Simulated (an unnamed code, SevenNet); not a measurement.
**How well does each level of theory give the lattice parameter c of 1T (CdI2-type) TiSe₂ (undistorted form, which takes a superstructure on cooling)?**

Reference value: 5.996 Å (measured, temperature not stated, zero-point anharmonic expansion removed (computed with revB86b-DF2); no thermal correction; as tabulated in Björkman (2014), arXiv:1406.2436).

Q: What do SevenNet-l3i5, LDA, PBE, PBE-D3(BJ), PBE-D4, HSE06-D3(BJ), PBE0, PBE0-D4, Hartree–Fock give, and how far is each from the reference?

A: 
| level (code) | value (Å) | difference (%) |
|---|---|---|
| SevenNet-l3i5 | 6.555 | +9.32 |
| LDA (unnamed code) | 5.808 | -3.14 |
| PBE (unnamed code) | 6.728 | +12.2 |
| PBE-D3(BJ) (unnamed code) | 5.863 | -2.22 |
| PBE-D4 (unnamed code) | 5.949 | -0.78 |
| HSE06-D3(BJ) (unnamed code) | 5.792 | -3.40 |
| PBE0 (unnamed code) | 6.667 | +11.2 |
| PBE0-D4 (unnamed code) | 5.991 | -0.08 |
| Hartree–Fock (unnamed code) | 8.020 | +34 |

The reference's temperature isn't stated, so close values are not ranked against it. Off by more than 1.75 %, or 2.45 % on the side where a correction would as a rule narrow the miss (bounds picked here): Hartree–Fock (+34 %), PBE (+12.2 %), PBE0 (+11.2 %), SevenNet-l3i5 (+9.32 %), HSE06-D3(BJ) (-3.40 %), LDA (-3.14 %).

The reference isn't brought to a static lattice, while the calculations are for one, so the differences are not the levels' errors alone.  LDA: LDA has no dispersion term either, though it tends to give short spacings of layers, chains or molecules. PBE: for a layered or molecular solid the relaxed cell lies over 5 % above the published volume, where the minimum can be shallow. PBE, PBE0, Hartree–Fock: the cell comes from a level without a dispersion term, which matters for the spacing of layers, chains or molecules. HSE06-D3(BJ), PBE0-D4: exact exchange on metals is sensitive to the k mesh and can open a false gap. HSE06-D3(BJ), PBE0-D4: the run warned that the count of filled bands differs between k points. Cutoffs and k meshes differ between the levels. The unnamed code's density-functional and Hartree–Fock values are scalar-relativistic unless marked +SOC, with PAW data made under PBE.

Machine-learned potentials (SevenNet-l3i5) are trained on DFT data: a solid inside that data is no test of them.

Differences are worked out from the printed values.

The unnamed code is a program for electronic structure.
